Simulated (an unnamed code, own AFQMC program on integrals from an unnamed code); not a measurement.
# NaO+ (singlet): AFQMC on the coupled-cluster ladder, cc-pVTZ

Aim: compute NaO+ (singlet) with auxiliary-field quantum Monte Carlo on the same integrals as coupled cluster, and set the energies side by side.


The runs, in order: PBE (unrestricted); r2SCAN (unrestricted); PBE0 (unrestricted); B3LYP (unrestricted); wB97M-V (unrestricted); B2PLYP (unrestricted); CCSD(T) on RHF; CCSDT(Q) on RHF; CCSD(T) on RHF; CCSD(T) on RHF; Phaseless AFQMC, CISD trial on RHF; Phaseless AFQMC, single-determinant trial on RHF; UHF; CCSD(T) on UHF; CCSDT(Q) on UHF; Phaseless AFQMC, CISD trial on UHF; Phaseless AFQMC, single-determinant trial on UHF; Free-projection AFQMC, CISD trial on UHF.

1 further run of the same task is left out (it didn't finish).

### 1 The geometry

The geometry is a PBE0/def2-TZVP stationary point (not a proven minimum).

2 atoms, charge 1, spin multiplicity 1.

Atoms are counted from 1 here; the program's logs count them from 0.

Bond lengths: O1–Na2 2.516 Å.

### 2 PBE (unrestricted)

File in.yaml:

```yaml
crystal:
  periodic: [false, false, false]
  atoms:
    - {symbol: O, position_ang: [0.000000, 0.000000, 0.000000]}
    - {symbol: Na, position_ang: [0.000000, 0.000000, 2.515800]}
basis:
  gaussian: {orbitals: cc-pVTZ}
total_charge: 1
magnetization: {spin_polarized: true, initial_magnetization: 0}
hamiltonian: {xc: {name: PBE}}
output: {orbitals: {seedname: orbitals}}
```

Command:

```console
dft run in.yaml --threads 1 --pin off --events-out ev --progress --plain --max-ram 1843MiB
```

What it wrote:

```text
Functional definition: PBE
  name "PBE"
  cite "Perdew, Burke & Ernzerhof, Phys. Rev. Lett. 77, 3865 (1996) doi:10.1103/PhysRevLett.77.3865"
  parent pbe
  parameter kappa = 0.804
  parameter beta = 0.06672455060314922
  exchange = pbe_x(kappa = kappa, mu = beta*pi^2/3)
  correlation = pbe_c(beta = beta)
431 factors; their error is unknown
mean field evaluation 1: about -6438.9169 eV, gradient 4.6e1 eV
mean field evaluation 2: about -6420.0554 eV, gradient 7.4e1 eV
mean field evaluation 4: about -6445.6927 eV, gradient 8.8e0 eV
mean field evaluation 8: about -6445.7559 eV, gradient 7.0e0 eV
mean field evaluation 16: about -6445.8607 eV, gradient 2.3e-5 eV
mean field evaluation 32: about -6447.7529 eV, gradient 5.1e-2 eV
mean field evaluation 64: about -6445.8607 eV, gradient 1.1e-4 eV
mean field evaluation 96: about -6447.7402 eV, gradient 1.5e-6 eV
mean field -6448.06034401 eV, -236.9618469901 hartree, gradient 1.1e-5 eV, S^2 1.002596; 11 other end points of the search recorded, 0 dependent functions left out
reference -6448.06040250 eV, -236.9618491394 hartree; 9, 9 occupied and 55, 55 virtual orbitals, 431 factors
Total energy: -6448.06040250 eV, -236.9618491394 hartree
```

Wall time 13 s (1 thread of Arm Neoverse V1, shared host).

From the report: ⟨S²⟩ of the determinant 1.003 (pure singlet: 0.00). The determinant is far from a pure spin state, so its energy mixes those of several spin states (harmless only where they are near-degenerate, as at dissociation).

### 3 r2SCAN (unrestricted)

in.yaml: that of step 2 with these lines changed.

```diff
@@ -9,3 +9,2 @@
 magnetization: {spin_polarized: true, initial_magnetization: 0}
-hamiltonian: {xc: {name: PBE}}
-output: {orbitals: {seedname: orbitals}}
+hamiltonian: {xc: {name: r2SCAN}}
```

Launched as before.

What it wrote, cut to the lines that bear on the results:

```text
Functional definition: r2SCAN
  name "r2SCAN"
  cite "Furness, Kaplan, Ning, Perdew & Sun, J. Phys. Chem. Lett. 11, 8208 (2020) doi:10.1021/acs.jpclett.0c02405"
  cite "Furness, Kaplan, Ning, Perdew & Sun, J. Phys. Chem. Lett. 11, 9248 (2020) doi:10.1021/acs.jpclett.0c03077"
  parent r2scan
[...]
431 factors; their error is unknown
[...]
mean field -6451.93895186 eV, -237.1043831995 hartree, gradient 1.4e-5 eV, S^2 1.005161; 8 other end points of the search recorded, 0 dependent functions left out
reference -6451.93896955 eV, -237.1043838498 hartree; 9, 9 occupied and 55, 55 virtual orbitals, 431 factors
Total energy: -6451.93896955 eV, -237.1043838498 hartree
```

Wall time 32 s (1 thread of Arm Neoverse V1, shared host).

From the report: ⟨S²⟩ of the determinant 1.005 (pure singlet: 0.00). The determinant is far from a pure spin state, so its energy mixes those of several spin states (harmless only where they are near-degenerate, as at dissociation).

### 4 PBE0 (unrestricted)

in.yaml: that of step 3 with these lines changed.

```diff
@@ -9,2 +9,3 @@
 magnetization: {spin_polarized: true, initial_magnetization: 0}
-hamiltonian: {xc: {name: r2SCAN}}
+hamiltonian: {xc: {name: PBE0}}
+output: {orbitals: {seedname: orbitals}}
```

The command is unchanged.

What it wrote:

```text
Functional definition: PBE0
  name "PBE0"
  cite "Adamo & Barone, J. Chem. Phys. 110, 6158 (1999) doi:10.1063/1.478522"
  cite "Perdew, Burke & Ernzerhof, Phys. Rev. Lett. 77, 3865 (1996) doi:10.1103/PhysRevLett.77.3865"
  parent pbe
  parameter a = 0.25
  parameter kappa = 0.804
  parameter beta = 0.06672455060314922
  exchange = (1 - a)*pbe_x(kappa = kappa, mu = beta*pi^2/3) + a*exact_x
  correlation = pbe_c(beta = beta)
434 factors; their error is unknown
mean field evaluation 1: about -6441.5350 eV, gradient 3.9e1 eV
mean field evaluation 2: about -6441.2820 eV, gradient 3.8e1 eV
mean field evaluation 4: about -6446.4252 eV, gradient 9.5e-2 eV
mean field evaluation 8: about -6446.4503 eV, gradient 1.5e-3 eV
mean field evaluation 16: about -6446.8017 eV, gradient 2.3e0 eV
mean field evaluation 32: about -6448.4091 eV, gradient 4.9e-2 eV
mean field -6448.70927849 eV, -236.9856948925 hartree, gradient 4.7e-6 eV, S^2 1.003571; 5 other end points of the search recorded, 0 dependent functions left out
reference -6448.70931288 eV, -236.9856961563 hartree; 9, 9 occupied and 55, 55 virtual orbitals, 434 factors
Total energy: -6448.70931288 eV, -236.9856961563 hartree
```

Wall time 5.5 s (1 thread of Arm Neoverse V1, shared host).

From the report: ⟨S²⟩ of the determinant 1.004 (pure singlet: 0.00). The determinant is far from a pure spin state, so its energy mixes those of several spin states (harmless only where they are near-degenerate, as at dissociation).

### 5 B3LYP (unrestricted)

in.yaml: that of step 4 with these lines changed.

```diff
@@ -9,3 +9,2 @@
 magnetization: {spin_polarized: true, initial_magnetization: 0}
-hamiltonian: {xc: {name: PBE0}}
-output: {orbitals: {seedname: orbitals}}
+hamiltonian: {xc: {name: B3LYP}}
```

Same command.

What it wrote, cut to the lines that bear on the results:

```text
Functional definition: B3LYP
  name "B3LYP"
  cite "Stephens, Devlin, Chabalowski & Frisch, J. Phys. Chem. 98, 11623 (1994) doi:10.1021/j100096a001"
  cite "Becke, Phys. Rev. A 38, 3098 (1988) doi:10.1103/PhysRevA.38.3098"
  cite "Lee, Yang & Parr, Phys. Rev. B 37, 785 (1988) doi:10.1103/PhysRevB.37.785"
  cite "Vosko, Wilk & Nusair, Can. J. Phys. 58, 1200 (1980) doi:10.1139/p80-159"
[...]
431 factors; their error is unknown
[...]
mean field -6453.90106558 eV, -237.1764895487 hartree, gradient 1.1e-6 eV, S^2 1.002810; 5 other end points of the search recorded, 0 dependent functions left out
reference -6453.90126789 eV, -237.1764969835 hartree; 9, 9 occupied and 55, 55 virtual orbitals, 431 factors
Total energy: -6453.90126789 eV, -237.1764969835 hartree
```

Run time: 6 s. Hardware: 1 thread of Arm Neoverse V1, shared host.

From the report: ⟨S²⟩ of the determinant 1.003 (pure singlet: 0.00). The determinant is far from a pure spin state, so its energy mixes those of several spin states (harmless only where they are near-degenerate, as at dissociation).

### 6 wB97M-V (unrestricted)

in.yaml: that of step 5 with these lines changed.

```diff
@@ -9,2 +9,3 @@
 magnetization: {spin_polarized: true, initial_magnetization: 0}
-hamiltonian: {xc: {name: B3LYP}}
+hamiltonian: {xc: {name: wB97M-V}}
+output: {orbitals: {seedname: orbitals}}
```

Same command.

What it wrote, cut to the lines that bear on the results:

```text
Functional definition: wB97M-V
  name "wB97M-V"
  cite "Mardirossian & Head-Gordon, J. Chem. Phys. 144, 214110 (2016) doi:10.1063/1.4952647"
  cite "Becke, J. Chem. Phys. 107, 8554 (1997) doi:10.1063/1.475007"
  cite "Vydrov & Van Voorhis, J. Chem. Phys. 133, 244103 (2010) doi:10.1063/1.3521275"
  # Of w^i u^j: cxij and so on, Table III.
[...]
  gx(w, u) = 1 - cx + cx01*u + cx10*w
  gss(w, u) = css00 + css04*u^4 + css10*w + css20*w^2 + css43*w^4*u^3
  gos(w, u) = cos00 + cos10*w + (cos20 + cos21*u)*w^2 + (cos60 + cos61*u)*w^6
[...]
      + integral(e_c_pw_mod_opposite_spin*gos(b97_w_opposite, b97_u_opposite)) + vv10(b, c)
431 factors; their error is unknown
123 factors; integrals over basis functions are off by at most 1.8e-4 eV
[...]
mean field -6452.54338394 eV, -237.1265956687 hartree, gradient 3.8e-6 eV, S^2 1.002137; 5 other end points of the search recorded, 0 dependent functions left out
reference -6452.54344498 eV, -237.1265979120 hartree; 9, 9 occupied and 55, 55 virtual orbitals, 431 factors
Total energy: -6452.54344498 eV, -237.1265979120 hartree
```

Wall time 22 s (1 thread of Arm Neoverse V1, shared host).

From the report: ⟨S²⟩ of the determinant 1.002 (pure singlet: 0.00). The determinant is far from a pure spin state, so its energy mixes those of several spin states (harmless only where they are near-degenerate, as at dissociation).

### 7 B2PLYP (unrestricted)

in.yaml: that of step 6 with these lines changed.

```diff
@@ -9,3 +9,3 @@
 magnetization: {spin_polarized: true, initial_magnetization: 0}
-hamiltonian: {xc: {name: wB97M-V}}
-output: {orbitals: {seedname: orbitals}}
+hamiltonian: {xc: {name: B2PLYP}}
+correlation: {electrons: outside_noble_gas}
```

Launched as before.

What it wrote, cut to the lines that bear on the results:

```text
Functional definition: B2PLYP
  name "B2PLYP"
  cite "Grimme, J. Chem. Phys. 124, 034108 (2006) doi:10.1063/1.2148954"
  cite "Becke, Phys. Rev. A 38, 3098 (1988) doi:10.1103/PhysRevA.38.3098"
  cite "Lee, Yang & Parr, Phys. Rev. B 37, 785 (1988) doi:10.1103/PhysRevB.37.785"
[...]
374 factors; integrals over basis functions are off by at most 7.7e-4 eV
[...]
mean field -6447.95817138 eV, -236.9580922151 hartree, gradient 1.2e-6 eV, S^2 1.004655; 8 other end points of the search recorded, 0 dependent functions left out
6 core orbitals not correlated: weight in the atoms' cores, before any rotation towards them, 1.000 or more for the frozen orbitals, at most 0.000 for the correlated occupied ones
reference -6447.95828084 eV, -236.9580962378 hartree; 3, 3 occupied and 55, 55 virtual orbitals, 374 factors
second order -4.56451300 eV of doubles, -0.00000000 eV of singles
Total energy: -6449.19069935 eV, -237.0033867827 hartree
```

It took 9 s on 1 thread of Arm Neoverse V1, shared host.

From the report: ⟨S²⟩ of the determinant 1.005 (pure singlet: 0.00). The determinant is far from a pure spin state, so its energy mixes those of several spin states (harmless only where they are near-degenerate, as at dissociation).

### 8 CCSD(T) on RHF

File in.yaml:

```yaml
crystal:
  periodic: [false, false, false]
  atoms:
    - {symbol: O, position_ang: [0.000000, 0.000000, 0.000000]}
    - {symbol: Na, position_ang: [0.000000, 0.000000, 2.515800]}
basis:
  gaussian: {orbitals: cc-pVTZ}
total_charge: 1
magnetization: {spin_polarized: false}
correlation: {method: ccsd_t, electrons: outside_noble_gas, hamiltonian_folder: ham}
```

The command is unchanged.

What it wrote, cut to the lines that bear on the results:

```text
Functional definition: HF
  name "HF"
  cite "Fock, Z. Phys. 61, 126 (1930) doi:10.1007/BF01340294"
  parent pbe
[...]
374 factors; integrals over basis functions are off by at most 7.7e-4 eV
[...]
mean field -6431.94504825 eV, -236.3696207942 hartree, gradient 4.0e-6 eV, S^2 0.000000; 9 other end points of the search recorded, 0 dependent functions left out; unrestricted orbitals would lower it
[...]
determinant -6431.94504825 eV, -236.3696207942 hartree, with singles and doubles -6437.36171386 eV, -236.5686795840 hartree
determinant -6431.39185624 eV, -236.3492913628 hartree, with singles and doubles -6436.91513000 eV, -236.5522679296 hartree
determinant -6431.94504825 eV, -236.3696207942 hartree, with singles and doubles -6437.33245046 eV, -236.5676041737 hartree
determinant -6431.39185624 eV, -236.3492913628 hartree, with singles and doubles -6436.88142134 eV, -236.5510291592 hartree
unrestricted determinant -6434.44270863 eV, -236.4614081202 hartree, S^2 1.0083
6 core orbitals not correlated: weight in the atoms' cores, before any rotation towards them, 1.000 or more for the frozen orbitals, at most 0.000 for the correlated occupied ones
reference -6431.94504825 eV, -236.3696207942 hartree; 3, 3 occupied and 55, 55 virtual orbitals, 374 factors
second order -4.50339174 eV of doubles, -0.00000000 eV of singles
cycle   1  -5.38739817 eV  change    4.0e-6 eV  update   4.5e-6
[...]
cycle   6  -5.38736588 eV  change   -3.8e-7 eV  update   2.8e-7
perturbative correction -0.26319339 eV, -0.0096721787 hartree
Total energy: -6437.59560753 eV, -236.5772750176 hartree
```

Run time: 2 s. Hardware: 1 thread of Arm Neoverse V1, shared host.

From the report: correlation -5.6506 eV; T1 0.005; largest double amplitude 0.25.

This run also writes the integrals to the folder ham.

### 9 CCSDT(Q) on RHF

in.yaml: that of step 8 with these lines changed.

```diff
@@ -9,2 +9,2 @@
 magnetization: {spin_polarized: false}
-correlation: {method: ccsd_t, electrons: outside_noble_gas, hamiltonian_folder: ham}
+correlation: {method: ccsdt_q, electrons: outside_noble_gas}
```

Same command.

What it wrote, cut to the lines that bear on the results:

```text
Functional definition: HF
  name "HF"
  cite "Fock, Z. Phys. 61, 126 (1930) doi:10.1007/BF01340294"
  parent pbe
[...]
690 factors; integrals over basis functions are off by at most 2.3e-7 eV
[...]
mean field -6431.94506663 eV, -236.3696214696 hartree, gradient 3.9e-6 eV, S^2 0.000000; 8 other end points of the search recorded, 0 dependent functions left out; unrestricted orbitals would lower it
[...]
determinant -6431.94506663 eV, -236.3696214696 hartree, with singles and doubles -6437.36174566 eV, -236.5686807526 hartree
determinant -6431.39186893 eV, -236.3492918294 hartree, with singles and doubles -6436.91516182 eV, -236.5522690989 hartree
determinant -6431.94506663 eV, -236.3696214696 hartree, with singles and doubles -6437.33247404 eV, -236.5676050405 hartree
determinant -6431.39186893 eV, -236.3492918294 hartree, with singles and doubles -6436.88144434 eV, -236.5510300044 hartree
unrestricted determinant -6434.44272728 eV, -236.4614088057 hartree, S^2 1.0083
6 core orbitals not correlated: weight in the atoms' cores, before any rotation towards them, 1.000 or more for the frozen orbitals, at most 0.000 for the correlated occupied ones
reference -6431.94506663 eV, -236.3696214696 hartree; 3, 3 occupied and 55, 55 virtual orbitals, 690 factors
second order -4.50341060 eV of doubles, -0.00000000 eV of singles
cycle   1  -4.94435677 eV  change   -4.4e-1 eV  update   5.2e-2
[...]
cycle   2  -5.86679660 eV  change   -2.2e-8 eV  update   6.0e-8
perturbative correction -0.03169557 eV, -0.0011647906 hartree
WARN: these amplitudes may be one of several solutions (largest doubles amplitude 0.89, level shift 0.00 eV)
Total energy: -6437.84355880 eV, -236.5863870586 hartree
```

Wall time 22 s (1 thread of Arm Neoverse V1, shared host); peak memory 0.33 GiB.

From the report: correlation -5.8985 eV; T1 0.007; largest double amplitude 0.89. The report flags that the cluster equations may have other roots.

### 10 CCSD(T) on RHF

File in.yaml:

```yaml
crystal:
  periodic: [false, false, false]
  atoms:
    - {symbol: O, position_ang: [0.000000, 0.000000, 0.000000]}
    - {symbol: Na, position_ang: [0.000000, 0.000000, 2.515800]}
basis:
  gaussian: {orbitals: def2-TZVPP}
total_charge: 1
magnetization: {spin_polarized: false}
correlation: {method: ccsd_t, electrons: outside_noble_gas}
```

Same command.

What it wrote, cut to the lines that bear on the results:

```text
Functional definition: HF
  name "HF"
  cite "Fock, Z. Phys. 61, 126 (1930) doi:10.1007/BF01340294"
  parent pbe
[...]
487 factors; integrals over basis functions are off by at most 9.9e-4 eV
[...]
mean field -6431.86360952 eV, -236.3666279762 hartree, gradient 1.5e-6 eV, S^2 0.000000; 9 other end points of the search recorded, 0 dependent functions left out; unrestricted orbitals would lower it
[...]
determinant -6431.86360952 eV, -236.3666279762 hartree, with singles and doubles -6437.24051807 eV, -236.5642257206 hartree
determinant -6431.31154018 eV, -236.3463398022 hartree, with singles and doubles -6436.79854287 eV, -236.5479834316 hartree
determinant -6431.86360952 eV, -236.3666279762 hartree, with singles and doubles -6437.20934615 eV, -236.5630801738 hartree
determinant -6431.31154018 eV, -236.3463398022 hartree, with singles and doubles -6436.76062162 eV, -236.5465898516 hartree
[...]
unrestricted determinant -6434.36456488 eV, -236.4585363904 hartree, S^2 1.0082
6 core orbitals not correlated: weight in the atoms' cores, before any rotation towards them, 1.000 or more for the frozen orbitals, at most 0.000 for the correlated occupied ones
reference -6431.86360952 eV, -236.3666279762 hartree; 3, 3 occupied and 54, 54 virtual orbitals, 487 factors
second order -4.44439664 eV of doubles, -0.00000000 eV of singles
cycle   1  -5.34573566 eV  change    9.7e-7 eV  update   1.5e-6
perturbative correction -0.25682150 eV, -0.0094380160 hartree
Total energy: -6437.46616668 eV, -236.5725181542 hartree
```

Wall time 2.4 s (1 thread of Arm Neoverse V1, shared host).

From the report: correlation -5.6026 eV; T1 0.005; largest double amplitude 0.25.

### 11 CCSD(T) on RHF

in.yaml: that of step 10 with these lines changed.

```diff
@@ -6,3 +6,3 @@
 basis:
-  gaussian: {orbitals: def2-TZVPP}
+  gaussian: {orbitals: "def2-QZVPP.json"}
 total_charge: 1
```

The command is unchanged.

What it wrote, cut to the lines that bear on the results:

```text
Functional definition: HF
  name "HF"
  cite "Fock, Z. Phys. 61, 126 (1930) doi:10.1007/BF01340294"
  parent pbe
[...]
721 factors; integrals over basis functions are off by at most 7.9e-4 eV
[...]
mean field -6432.13946052 eV, -236.3767653135 hartree, gradient 8.4e-6 eV, S^2 0.000000; 9 other end points of the search recorded, 0 dependent functions left out; unrestricted orbitals would lower it
[...]
determinant -6432.13946052 eV, -236.3767653135 hartree, with singles and doubles -6437.99663017 eV, -236.5920123278 hartree
determinant -6431.58164775 eV, -236.3562660722 hartree, with singles and doubles -6437.53591221 eV, -236.5750812552 hartree
determinant -6432.13946052 eV, -236.3767653135 hartree, with singles and doubles -6437.87829478 eV, -236.5876635824 hartree
determinant -6431.58164775 eV, -236.3562660722 hartree, with singles and doubles -6437.41799466 eV, -236.5707478651 hartree
unrestricted determinant -6434.64695871 eV, -236.4689141721 hartree, S^2 1.0089
6 core orbitals not correlated: weight in the atoms' cores, before any rotation towards them, 1.000 or more for the frozen orbitals, at most 0.000 for the correlated occupied ones
reference -6432.13946052 eV, -236.3767653135 hartree; 3, 3 occupied and 106, 106 virtual orbitals, 721 factors
second order -4.90600456 eV of doubles, -0.00000000 eV of singles
cycle   1  -5.73883476 eV  change   -5.0e-7 eV  update   3.5e-6
perturbative correction -0.28313346 eV, -0.0104049629 hartree
Total energy: -6438.16142874 eV, -236.5980685637 hartree
```

It took 13 s on 1 thread of Arm Neoverse V1, shared host; peak memory 0.46 GiB.

From the report: correlation -6.0220 eV; T1 0.005; largest double amplitude 0.24.

### 12 Phaseless AFQMC, CISD trial on RHF

It reads the integrals that the CCSD(T) run on this determinant wrote.

Command:

```console
afqmc ham --method phaseless --trial cisd --walkers 60 --populations 1 --least-time 40 --time-step 0.005 --steps-per-block 50 --equilibration-blocks 28 --max-blocks 300 --target-error 0.00029 --factor-cut 1e-05 --seed 3638 --release-times 0.24,0.51,0.99,1.62,2.4 --release-step 0.03 --release-every 4 --taylor-order 6
```

What it wrote:

```text
orbitals 58  electrons 3 3  factors 364 of 374
reference energy -236.36962079 Eh
CCSD correlation -0.19798195 Eh in 16 cycles, weight of the determinant in the CISD state 0.8577
energy of the start -236.567603 Eh
 block  time / (1/Eh)  mean weight  energy / Eh
     1     0.250  0.9937  -236.568641
     2     0.500  1.0019  -236.569595
     3     0.750  0.9978  -236.569763
     4     1.000  1.0025  -236.568044
     5     1.250  0.9966  -236.569601
     6     1.500  1.0027  -236.570934
     7     1.750  1.0003  -236.571157
     8     2.000  1.0021  -236.569421
     9     2.250  1.0027  -236.577806
    10     2.500  0.9981  -236.571691
    17     4.250  1.0017  -236.573686
    25     6.250  0.9959  -236.577174
    33     8.250  1.0003  -236.577809
    41    10.250  1.0038  -236.575285
    49    12.250  0.9951  -236.573800
    57    14.250  1.0011  -236.579986
    65    16.250  1.0010  -236.578237
    73    18.250  1.0008  -236.581423
    81    20.250  1.0013  -236.574724
    89    22.250  1.0016  -236.591431
    97    24.250  1.0059  -236.586568
   105    26.250  1.0019  -236.582338
   113    28.250  0.9983  -236.590757
   121    30.250  0.9970  -236.582729
   129    32.250  0.9989  -236.602301
   137    34.250  0.9996  -236.597814
   145    36.250  1.0018  -236.596139
   153    38.250  1.0014  -236.583521
   161    40.250  1.0014  -236.594506
   169    42.250  0.9976  -236.595076
   177    44.250  1.0009  -236.581905
   185    46.250  0.9977  -236.590805
   193    48.250  0.9996  -236.584671
   201    50.250  0.9950  -236.579949
   209    52.250  1.0029  -236.592683
   217    54.250  0.9997  -236.604267
   225    56.250  1.0003  -236.582333
   233    58.250  1.0005  -236.573460
   241    60.250  0.9984  -236.579859
   249    62.250  1.0026  -236.578303
   257    64.250  0.9974  -236.584542
   265    66.250  1.0004  -236.587618
   273    68.250  1.0019  -236.598452
   281    70.250  1.0020  -236.590814
   289    72.250  0.9989  -236.579680
   297    74.250  1.0009  -236.580110
   305    76.250  1.0004  -236.582139
   313    78.250  1.0016  -236.577189
   321    80.250  1.0020  -236.576067
blocks merged  error / Eh  count
     1  0.000463  300
     2  0.000552  150
     4  0.000665  75
     8  0.000718  37
    16  0.000864  18
    32  0.001089  9
released: time / (1/Eh)  energy / Eh  error  mean overlap
  0.24  -236.584265  0.001188  0.9924
  0.51  -236.585161  0.000963  0.9730
  0.99  -236.584519  0.001291  0.9510
  1.62  -236.582717  0.002517  0.9233
  2.40  -236.585232  0.003191  0.9334
energy -236.583918 +/- 0.000864 Eh
```

Energy -6437.7764 ± 0.0235 eV. Caveats: constraint bias not in the error; error above the target. The error still grows with block length (0.0195 to 0.0296 eV), so the bar may be too small.

[end of part 1 of 2]
